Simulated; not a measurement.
# BSiHO (triplet): one geometry, many settings at a displaced geometry (v2)

What do other methods and options give for BSiHO (triplet) at this geometry, and how long do they take?

Program: an electronic-structure code, Gaussian basis. Level of theory: the settings change from run to run. These are calculated values, not measurements.

23 further runs of the same task are left out: 8 that didn't finish, 15 set aside as unsound or not needed.

### 1 The system

The geometry is a PBE0/def2-TZVP stationary point (not a proven minimum) with its atoms shifted at random (size 0.100 Å).

4 atoms, charge 0, spin multiplicity 3.

Atoms are counted from 1 here; the program's logs count them from 0.

Bond lengths: B1–Si2 1.796 Å, B1–H4 1.199 Å, Si2–O3 1.524 Å. Angles: Si2–B1–H4 173.5°, B1–Si2–O3 171.7°.

### 2 MRCISD+Q(relaxed)(4,4)/STO-3G

File in.yaml:

```yaml
crystal:
  periodic: [false, false, false]
  atoms:
    - {symbol: B, position_ang: [0.064568, 0.023749, 0.975116]}
    - {symbol: Si, position_ang: [-0.100306, 0.032123, -0.812890]}
    - {symbol: O, position_ang: [-0.023685, -0.000301, -2.334170]}
    - {symbol: H, position_ang: [0.059423, -0.055571, 2.171944]}
basis:
  gaussian: {orbitals: STO-3G}
magnetization: {spin_polarized: false, initial_magnetization: 2}
correlation: {method: fic_mrcisd_q_relaxed, electrons: outside_noble_gas, active_space: {window: {electrons: 4, orbitals: 4}, states: [{multiplicity: 3, weights: [1, 1]}], root: 0}}
```

On the command line:

```bash
$ dft run in.yaml --threads 1 --pin off --events-out ev --progress --plain --max-ram 2393MiB
```

The log of the run:

```text
Functional definition: HF
  name "HF"
  cite "Fock, Z. Phys. 61, 126 (1930) doi:10.1007/BF01340294"
  parent pbe
  exchange = exact_x
  correlation = 0
339 factors; integrals over basis functions are off by at most 5.4e-8 eV
mean field evaluation 1: about -10448.1151 eV, gradient 3.2e1 eV
mean field evaluation 2: about -10448.1337 eV, gradient 3.2e1 eV
mean field evaluation 4: about -10453.2861 eV, gradient 5.9e0 eV
mean field evaluation 8: about -10453.6976 eV, gradient 1.5e-1 eV
mean field evaluation 16: about -10453.3541 eV, gradient 2.4e0 eV
mean field evaluation 32: about -10448.0855 eV, gradient 9.8e0 eV
mean field evaluation 64: about -10453.6953 eV, gradient 2.6e-1 eV
mean field -10453.69595208 eV, -384.1662404695 hartree, gradient 1.7e-6 eV, S^2 2.000000; 7 other end points of the search recorded, 0 dependent functions left out
reference -10453.69595208 eV, -384.1662404695 hartree; 15, 13 occupied and 5, 7 virtual orbitals, 339 factors
state -10454.47854605 eV, -384.1950002671 hartree
state -10451.60788641 eV, -384.0895054713 hartree
contracted CI cycle   1: correlation -0.00000000 eV, -0.0000000000 hartree, residual 1.14e1 eV
contracted CI cycle   2: correlation -3.21604053 eV, -0.1181873095 hartree, residual 3.42e0 eV
contracted CI cycle   3: correlation -3.69047342 eV, -0.1356223968 hartree, residual 1.93e0 eV
contracted CI cycle   4: correlation -3.83683249 eV, -0.1410009933 hartree, residual 1.37e0 eV
contracted CI cycle   5: correlation -3.89542071 eV, -0.1431540705 hartree, residual 7.21e-1 eV
contracted CI cycle   6: correlation -3.91108609 eV, -0.1437297628 hartree, residual 3.24e-1 eV
contracted CI cycle   7: correlation -3.91426904 eV, -0.1438467342 hartree, residual 1.48e-1 eV
contracted CI cycle   8: correlation -3.91499870 eV, -0.1438735484 hartree, residual 7.04e-2 eV
contracted CI cycle   9: correlation -3.91517373 eV, -0.1438799806 hartree, residual 3.03e-2 eV
contracted CI cycle  10: correlation -3.91520355 eV, -0.1438810765 hartree, residual 1.37e-2 eV
contracted CI cycle  11: correlation -3.91520923 eV, -0.1438812853 hartree, residual 6.45e-3 eV
contracted CI cycle  12: correlation -3.91521055 eV, -0.1438813338 hartree, residual 3.31e-3 eV
contracted CI cycle  13: correlation -3.91521087 eV, -0.1438813456 hartree, residual 1.63e-3 eV
contracted CI cycle  14: correlation -3.91521094 eV, -0.1438813484 hartree, residual 8.67e-4 eV
contracted CI cycle  15: correlation -3.91521097 eV, -0.1438813493 hartree, residual 3.96e-4 eV
state -10454.47854605 eV, -384.1950002671 hartree; corrected -10459.17772495 eV, -384.3676919067 hartree
contracted CI cycle   1: correlation 0.00000000 eV, 0.0000000000 hartree, residual 1.05e1 eV
contracted CI cycle   2: correlation -2.71021465 eV, -0.0995985514 hartree, residual 2.93e0 eV
contracted CI cycle   3: correlation -3.02244634 eV, -0.1110728543 hartree, residual 1.36e0 eV
contracted CI cycle   4: correlation -3.09020708 eV, -0.1135630156 hartree, residual 1.06e0 eV
contracted CI cycle   5: correlation -3.14273250 eV, -0.1154932890 hartree, residual 9.31e-1 eV
contracted CI cycle   6: correlation -3.36504973 eV, -0.1236632967 hartree, residual 3.56e0 eV
contracted CI cycle   7: correlation -3.07485271 eV, -0.1129987528 hartree, residual 1.07e0 eV
contracted CI cycle   8: correlation -3.11080453 eV, -0.1143199580 hartree, residual 4.76e-1 eV
contracted CI cycle   9: correlation -3.11990538 eV, -0.1146544079 hartree, residual 2.57e-1 eV
contracted CI cycle  10: correlation -3.12346075 eV, -0.1147850654 hartree, residual 2.62e-1 eV
contracted CI cycle  11: correlation -3.12803093 eV, -0.1149530164 hartree, residual 3.56e-1 eV
contracted CI cycle  12: correlation -3.10702424 eV, -0.1141810349 hartree, residual 9.29e-1 eV
contracted CI cycle  13: correlation -3.12170826 eV, -0.1147206626 hartree, residual 2.22e-1 eV
contracted CI cycle  14: correlation -3.12387540 eV, -0.1148003035 hartree, residual 1.33e-1 eV
contracted CI cycle  15: correlation -3.12466661 eV, -0.1148293799 hartree, residual 8.77e-2 eV
contracted CI cycle  16: correlation -3.12511742 eV, -0.1148459471 hartree, residual 8.81e-2 eV
contracted CI cycle  17: correlation -3.12564560 eV, -0.1148653571 hartree, residual 1.18e-1 eV
contracted CI cycle  18: correlation -3.12357111 eV, -0.1147891209 hartree, residual 3.10e-1 eV
contracted CI cycle  19: correlation -3.12486467 eV, -0.1148366586 hartree, residual 7.09e-2 eV
contracted CI cycle  20: correlation -3.12506311 eV, -0.1148439509 hartree, residual 3.54e-2 eV
contracted CI cycle  21: correlation -3.12513204 eV, -0.1148464840 hartree, residual 2.83e-2 eV
contracted CI cycle  22: correlation -3.12518043 eV, -0.1148482623 hartree, residual 2.83e-2 eV
contracted CI cycle  23: correlation -3.12527247 eV, -0.1148516450 hartree, residual 5.83e-2 eV
contracted CI cycle  24: correlation -3.12506613 eV, -0.1148440619 hartree, residual 6.65e-2 eV
contracted CI cycle  25: correlation -3.12515087 eV, -0.1148471762 hartree, residual 2.07e-2 eV
contracted CI cycle  26: correlation -3.12516949 eV, -0.1148478605 hartree, residual 1.32e-2 eV
contracted CI cycle  27: correlation -3.12517701 eV, -0.1148481369 hartree, residual 9.23e-3 eV
contracted CI cycle  28: correlation -3.12518178 eV, -0.1148483122 hartree, residual 7.95e-3 eV
contracted CI cycle  29: correlation -3.12519436 eV, -0.1148487746 hartree, residual 2.67e-2 eV
contracted CI cycle  30: correlation -3.12517396 eV, -0.1148480246 hartree, residual 1.57e-2 eV
contracted CI cycle  31: correlation -3.12517888 eV, -0.1148482054 hartree, residual 6.01e-3 eV
contracted CI cycle  32: correlation -3.12518033 eV, -0.1148482586 hartree, residual 3.28e-3 eV
contracted CI cycle  33: correlation -3.12518083 eV, -0.1148482771 hartree, residual 1.97e-3 eV
contracted CI cycle  34: correlation -3.12518112 eV, -0.1148482877 hartree, residual 2.42e-3 eV
contracted CI cycle  35: correlation -3.12515764 eV, -0.1148474251 hartree, residual 1.65e-1 eV
contracted CI cycle  36: correlation -3.12518075 eV, -0.1148482742 hartree, residual 2.32e-3 eV
contracted CI cycle  37: correlation -3.12518088 eV, -0.1148482791 hartree, residual 1.13e-3 eV
contracted CI cycle  38: correlation -3.12518092 eV, -0.1148482806 hartree, residual 6.10e-4 eV
state -10451.60788641 eV, -384.0895054713 hartree; corrected -10455.17830674 eV, -384.2207159985 hartree
Total energy: -10459.17772495 eV, -384.3676919067 hartree
```

Run time: 0.81 s. Hardware: 1 thread of Arm Neoverse V2, shared host.

From the report: 36 determinants; active occupations (of the averaged states) 1.57, 1.09, 0.98, 0.36.

### 3 HF/def2-SVP

File in.yaml:

```yaml
crystal:
  periodic: [false, false, false]
  atoms:
    - {symbol: B, position_ang: [0.064568, 0.023749, 0.975116]}
    - {symbol: Si, position_ang: [-0.100306, 0.032123, -0.812890]}
    - {symbol: O, position_ang: [-0.023685, -0.000301, -2.334170]}
    - {symbol: H, position_ang: [0.059423, -0.055571, 2.171944]}
basis:
  gaussian: {orbitals: def2-SVP}
magnetization: {spin_polarized: false, initial_magnetization: 2}
hamiltonian: {xc: hf}
accuracy: high
scf: {lower_state_search: full}
output: {forces: true, orbitals: {seedname: orbitals}}
```

Same command.

The log of the run:

```text
Functional definition: HF
  name "HF"
  cite "Fock, Z. Phys. 61, 126 (1930) doi:10.1007/BF01340294"
  parent pbe
  exchange = exact_x
  correlation = 0
926 factors; integrals over basis functions are off by at most 3.8e-9 eV
mean field evaluation 1: about -10574.2814 eV, gradient 4.2e1 eV
mean field evaluation 2: about -10574.3409 eV, gradient 4.3e1 eV
mean field evaluation 4: about -10578.6841 eV, gradient 7.7e0 eV
mean field evaluation 8: about -10578.9445 eV, gradient 3.5e-1 eV
mean field evaluation 16: about -10578.9459 eV, gradient 3.9e-7 eV
mean field evaluation 32: about -10575.9618 eV, gradient 2.3e0 eV
mean field evaluation 64: about -10574.6035 eV, gradient 4.6e0 eV
mean field evaluation 96: about -10516.3002 eV, gradient 1.0e2 eV
mean field evaluation 128: about -10576.9457 eV, gradient 5.9e0 eV
mean field evaluation 160: about -10575.6757 eV, gradient 3.6e0 eV
mean field evaluation 192: about -10578.9227 eV, gradient 2.1e0 eV
mean field -10578.94589502 eV, -388.7690909750 hartree, gradient 1.9e-8 eV, S^2 2.000000; 6 other end points of the search recorded, 0 dependent functions left out
the calculation of the forces begins
reference -10578.94589502 eV, -388.7690909750 hartree; 15, 13 occupied and 36, 38 virtual orbitals, 926 factors
Total energy: -10578.94589502 eV, -388.7690909750 hartree
Atom 0 at     0.064568     0.023749     0.975116 Å, force     0.131448    -0.020268     0.460512 eV/Å
Atom 1 at    -0.100306     0.032123    -0.812890 Å, force     0.221653    -0.182133    -1.764565 eV/Å
Atom 2 at    -0.023685    -0.000301    -2.334170 Å, force    -0.209522     0.128794     1.913291 eV/Å
Atom 3 at     0.059423    -0.055571     2.171944 Å, force    -0.143579     0.073607    -0.609239 eV/Å
Dipole moment:    -0.079426     0.026095     0.594686 e Å
```

Wall time 1.4 s (1 thread of Arm Neoverse V2, shared host).

### 4 NEVPT2(6,5)/STO-3G

in.yaml, as its differences from that of step 3:

```diff
@@ -8,7 +8,5 @@
 basis:
-  gaussian: {orbitals: def2-SVP}
+  gaussian: {orbitals: STO-3G}
 magnetization: {spin_polarized: false, initial_magnetization: 2}
-hamiltonian: {xc: hf}
-accuracy: high
-scf: {lower_state_search: full}
-output: {forces: true, orbitals: {seedname: orbitals}}
+hamiltonian: {pseudopotentials: {relativity: scalar}}
+correlation: {method: sc_nevpt2, electrons: outside_noble_gas, active_space: {window: {electrons: 6, orbitals: 5}, states: [{multiplicity: 3, weights: [1, 0.5]}]}}
```

Same command.

The log of the run:

```text
Functional definition: HF
  name "HF"
  cite "Fock, Z. Phys. 61, 126 (1930) doi:10.1007/BF01340294"
  parent pbe
  exchange = exact_x
  correlation = 0
339 factors; integrals over basis functions are off by at most 3.5e-8 eV
mean field evaluation 1: about -10461.9254 eV, gradient 3.2e1 eV
mean field evaluation 2: about -10461.9442 eV, gradient 3.2e1 eV
mean field evaluation 4: about -10467.1118 eV, gradient 5.9e0 eV
mean field evaluation 8: about -10467.5220 eV, gradient 1.5e-1 eV
mean field evaluation 16: about -10467.1681 eV, gradient 2.5e0 eV
mean field evaluation 32: about -10461.9198 eV, gradient 9.8e0 eV
mean field evaluation 64: about -10467.5200 eV, gradient 2.4e-1 eV
mean field -10467.52032291 eV, -384.6742767267 hartree, gradient 1.8e-6 eV, S^2 2.000000; 7 other end points of the search recorded, 0 dependent functions left out
reference -10467.52032291 eV, -384.6742767267 hartree; 15, 13 occupied and 5, 7 virtual orbitals, 339 factors
state -10468.82714440 eV, -384.7223015310 hartree
state -10466.03711426 eV, -384.6197698144 hartree
state -10468.82714440 eV, -384.7223015310 hartree; corrected -10471.62708353 eV, -384.8251973961 hartree
state -10466.03711426 eV, -384.6197698144 hartree; corrected -10468.29929458 eV, -384.7029034076 hartree
state -10468.68132031 eV, -384.7169425943 hartree
state -10466.23866655 eV, -384.6271767244 hartree
state -10468.68132031 eV, -384.7169425943 hartree; corrected -10471.38396924 eV, -384.8162631106 hartree
state -10466.23866655 eV, -384.6271767244 hartree; corrected -10468.44658444 eV, -384.7083162101 hartree
state -10468.82714440 eV, -384.7223015310 hartree; corrected -10471.62708353 eV, -384.8251973961 hartree
state -10466.03711426 eV, -384.6197698144 hartree; corrected -10468.29929458 eV, -384.7029034076 hartree
Total energy: -10470.51782055 eV, -384.7844327333 hartree
Relativity: scalar
```

It took 0.93 s on 1 thread of Arm Neoverse V2, shared host.

From the report: 100 determinants; active occupations (of the averaged states) 1.90, 1.63, 1.26, 1.04, 0.17.

### 5 CCSD on ROHF/6-31G*

File in.yaml:

```yaml
crystal:
  periodic: [false, false, false]
  atoms:
    - {symbol: B, position_ang: [0.064568, 0.023749, 0.975116]}
    - {symbol: Si, position_ang: [-0.100306, 0.032123, -0.812890]}
    - {symbol: O, position_ang: [-0.023685, -0.000301, -2.334170]}
    - {symbol: H, position_ang: [0.059423, -0.055571, 2.171944]}
basis:
  gaussian: {orbitals: "6-31G*", fitting: {mean_field: def2-universal-jkfit}}
magnetization: {spin_polarized: false, initial_magnetization: 2}
correlation: {method: ccsd, electrons: outside_noble_gas, diis_vectors: 12}
output: {forces: true}
```

The command is unchanged.

The log of the run:

```text
Functional definition: HF
  name "HF"
  cite "Fock, Z. Phys. 61, 126 (1930) doi:10.1007/BF01340294"
  parent pbe
  exchange = exact_x
  correlation = 0
298 factors; integrals over basis functions are off by at most 7.2e-2 eV
mean field evaluation 1: about -10578.0699 eV, gradient 4.4e1 eV
mean field evaluation 2: about -10568.8752 eV, gradient 6.9e1 eV
mean field evaluation 4: about -10583.1183 eV, gradient 2.2e0 eV
mean field evaluation 8: about -10583.1413 eV, gradient 3.0e-6 eV
mean field evaluation 16: about -10578.8533 eV, gradient 1.4e1 eV
mean field evaluation 32: about -10579.9311 eV, gradient 8.6e0 eV
mean field evaluation 64: about -10581.2939 eV, gradient 5.0e0 eV
mean field evaluation 96: about -10576.7944 eV, gradient 9.1e0 eV
mean field evaluation 128: about -10579.9125 eV, gradient 1.6e0 eV
mean field -10583.14128010 eV, -388.9232685330 hartree, gradient 3.0e-6 eV, S^2 2.000000; 1 other end points of the search recorded, 0 dependent functions left out
mean field evaluation 160: about -10583.2739 eV, gradient 4.3e-1 eV
7 core orbitals not correlated: weight in the atoms' cores, before any rotation towards them, 1.000 or more for the frozen orbitals, at most 0.000 for the correlated occupied ones
reference -10583.14128010 eV, -388.9232685330 hartree; 8, 6 occupied and 36, 38 virtual orbitals, 298 factors
second order -8.78073718 eV of doubles, -0.06369678 eV of singles
cycle   1  -8.74982570 eV  change    9.7e-2 eV  update   1.4e-1
cycle   2  -9.12828522 eV  change   -3.8e-1 eV  update   6.0e-2
cycle   3  -9.27804416 eV  change   -1.5e-1 eV  update   3.3e-2
cycle   4  -9.28132969 eV  change   -3.3e-3 eV  update   1.1e-2
cycle   5  -9.27797997 eV  change    3.3e-3 eV  update   6.1e-3
cycle   6  -9.28020649 eV  change   -2.2e-3 eV  update   2.8e-3
cycle   7  -9.28062474 eV  change   -4.2e-4 eV  update   1.5e-3
cycle   8  -9.28053878 eV  change    8.6e-5 eV  update   4.0e-4
cycle   9  -9.28082032 eV  change   -2.8e-4 eV  update   1.9e-4
cycle  10  -9.28081233 eV  change    8.0e-6 eV  update   6.7e-5
cycle  11  -9.28078264 eV  change    3.0e-5 eV  update   2.8e-5
cycle  12  -9.28079079 eV  change   -8.1e-6 eV  update   1.2e-5
cycle  13  -9.28078947 eV  change    1.3e-6 eV  update   5.7e-6
cycle  14  -9.28078638 eV  change    3.1e-6 eV  update   2.9e-6
cycle  15  -9.28078618 eV  change    2.0e-7 eV  update   1.7e-6
the calculation of the forces begins
Total energy: -10592.42206628 eV, -389.2643311344 hartree
Atom 0 at     0.064568     0.023749     0.975116 Å, force     0.173072    -0.018280     0.520283 eV/Å
Atom 1 at    -0.100306     0.032123    -0.812890 Å, force    -0.022877    -0.093768     0.272601 eV/Å
Atom 2 at    -0.023685    -0.000301    -2.334170 Å, force    -0.026596     0.055729    -0.262976 eV/Å
Atom 3 at     0.059423    -0.055571     2.171944 Å, force    -0.123599     0.056320    -0.529908 eV/Å
Dipole moment:    -0.057985     0.019382     0.455105 e Å
```

Wall time 3.3 s (1 thread of Arm Neoverse V2, shared host).

From the report: correlation -9.2808 eV; T1 0.033; largest double amplitude 0.06.

### 6 BCCD(T)/6-31G

in.yaml, as its differences from that of step 5:

```diff
@@ -8,5 +8,6 @@
 basis:
-  gaussian: {orbitals: "6-31G*", fitting: {mean_field: def2-universal-jkfit}}
+  gaussian: {orbitals: 6-31G}
 magnetization: {spin_polarized: false, initial_magnetization: 2}
-correlation: {method: ccsd, electrons: outside_noble_gas, diis_vectors: 12}
+hamiltonian: {xc: {name: PBE0}}
+correlation: {method: bccd_t, electrons: all}
 output: {forces: true}
```

Same command.

The log of the run:

```text
Functional definition: PBE0
  name "PBE0"
  cite "Adamo & Barone, J. Chem. Phys. 110, 6158 (1999) doi:10.1063/1.478522"
  cite "Perdew, Burke & Ernzerhof, Phys. Rev. Lett. 77, 3865 (1996) doi:10.1103/PhysRevLett.77.3865"
  parent pbe
  parameter a = 0.25
  parameter kappa = 0.804
  parameter beta = 0.06672455060314922
  exchange = (1 - a)*pbe_x(kappa = kappa, mu = beta*pi^2/3) + a*exact_x
  correlation = pbe_c(beta = beta)
374 factors; integrals over basis functions are off by at most 2.5e-4 eV
mean field evaluation 1: about -10597.3238 eV, gradient 5.7e1 eV
mean field evaluation 2: about -10597.3835 eV, gradient 5.7e1 eV
mean field evaluation 4: about -10600.0985 eV, gradient 2.8e1 eV
mean field evaluation 8: about -10604.5232 eV, gradient 6.6e-1 eV
mean field evaluation 16: about -10604.5294 eV, gradient 6.0e-4 eV
mean field evaluation 32: about -10584.4361 eV, gradient 4.8e1 eV
mean field evaluation 64: about -10580.6182 eV, gradient 2.9e1 eV
mean field -10604.52943741 eV, -389.7092688167 hartree, gradient 2.8e-6 eV, S^2 2.000000; 0 other end points of the search recorded, 0 dependent functions left out
mean field evaluation 96: about -10579.7843 eV, gradient 3.4e0 eV
reference -10579.90742713 eV, -388.8044266284 hartree; 15, 13 occupied and 18, 20 virtual orbitals, 374 factors
second order -7.37128616 eV of doubles, -0.53368846 eV of singles
cycle   1  -6.27726399 eV  change     1.6e0 eV  update   2.3e-1
cycle   2  -7.11388445 eV  change   -8.4e-1 eV  update   1.8e-1
cycle   3  -7.23606622 eV  change   -1.2e-1 eV  update   3.3e-2
cycle   4  -7.25573917 eV  change   -2.0e-2 eV  update   1.3e-2
cycle   5  -7.26168216 eV  change   -5.9e-3 eV  update   4.8e-3
cycle   6  -7.26071848 eV  change    9.6e-4 eV  update   2.4e-3
cycle   7  -7.25894426 eV  change    1.8e-3 eV  update   1.3e-3
cycle   8  -7.25865195 eV  change    2.9e-4 eV  update   5.7e-4
cycle   9  -7.25913505 eV  change   -4.8e-4 eV  update   2.7e-4
cycle  10  -7.25912482 eV  change    1.0e-5 eV  update   1.3e-4
cycle  11  -7.25904736 eV  change    7.7e-5 eV  update   4.5e-5
cycle  12  -7.25906498 eV  change   -1.8e-5 eV  update   2.1e-5
cycle  13  -7.25905911 eV  change    5.9e-6 eV  update   9.2e-6
cycle  14  -7.25905338 eV  change    5.7e-6 eV  update   3.7e-6
cycle  15  -7.25905939 eV  change   -6.0e-6 eV  update   2.0e-6
cycle  16  -7.25905960 eV  change   -2.1e-7 eV  update   9.7e-7
perturbative correction -0.38838591 eV, -0.0142729188 hartree
the calculation of the forces begins
Total energy: -10587.55487264 eV, -389.0854650671 hartree
Atom 0 at     0.064568     0.023749     0.975116 Å, force     0.430088     0.023294     1.662494 eV/Å
Atom 1 at    -0.100306     0.032123    -0.812890 Å, force    -0.533676     0.012443     3.890323 eV/Å
Atom 2 at    -0.023685    -0.000301    -2.334170 Å, force     0.279211    -0.055517    -5.208630 eV/Å
Atom 3 at     0.059423    -0.055571     2.171944 Å, force    -0.175623     0.019780    -0.344186 eV/Å
Dipole moment:    -0.052330     0.019678     0.395611 e Å
```

It took 8.5 s on 1 thread of Arm Neoverse V2, shared host.

From the report: correlation -7.6474 eV; largest double amplitude 0.07.

### 7 MP2 on ROHF/cc-pVDZ

in.yaml, as its differences from that of step 6:

```diff
@@ -8,6 +8,4 @@
 basis:
-  gaussian: {orbitals: 6-31G}
+  gaussian: {orbitals: cc-pVDZ, point_charges: [{charge: 0.50, position_ang: [3.942, -0.051, -0.999]}]}
 magnetization: {spin_polarized: false, initial_magnetization: 2}
-hamiltonian: {xc: {name: PBE0}}
-correlation: {method: bccd_t, electrons: all}
-output: {forces: true}
+correlation: {method: mp2, electrons: outside_noble_gas}
```

Same command.

The log of the run:

```text
Functional definition: HF
  name "HF"
  cite "Fock, Z. Phys. 61, 126 (1930) doi:10.1007/BF01340294"
  parent pbe
  exchange = exact_x
  correlation = 0
489 factors; integrals over basis functions are off by at most 1.1e-3 eV
mean field evaluation 1: about -10579.0132 eV, gradient 4.2e1 eV
mean field evaluation 2: about -10579.0733 eV, gradient 4.2e1 eV
mean field evaluation 4: about -10583.4701 eV, gradient 7.9e0 eV
mean field evaluation 8: about -10583.7486 eV, gradient 3.2e-1 eV
mean field evaluation 16: about -10583.7498 eV, gradient 2.5e-6 eV
mean field evaluation 32: about -10572.8264 eV, gradient 6.2e1 eV
mean field -10583.74984764 eV, -388.9456329776 hartree, gradient 2.5e-6 eV, S^2 2.000000; 0 other end points of the search recorded, 0 dependent functions left out
mean field evaluation 64: about -10578.9996 eV, gradient 1.3e1 eV
7 core orbitals not correlated: weight in the atoms' cores, before any rotation towards them, 1.000 or more for the frozen orbitals, at most 0.000 for the correlated occupied ones
reference -10583.74984764 eV, -388.9456329776 hartree; 8, 6 occupied and 36, 38 virtual orbitals, 489 factors
second order -9.10800185 eV of doubles, -0.05804510 eV of singles
Total energy: -10592.91589459 eV, -389.2824789901 hartree
```

Wall time 0.63 s (1 thread of Arm Neoverse V2, shared host).

(Part 1 of 2 ends here.)
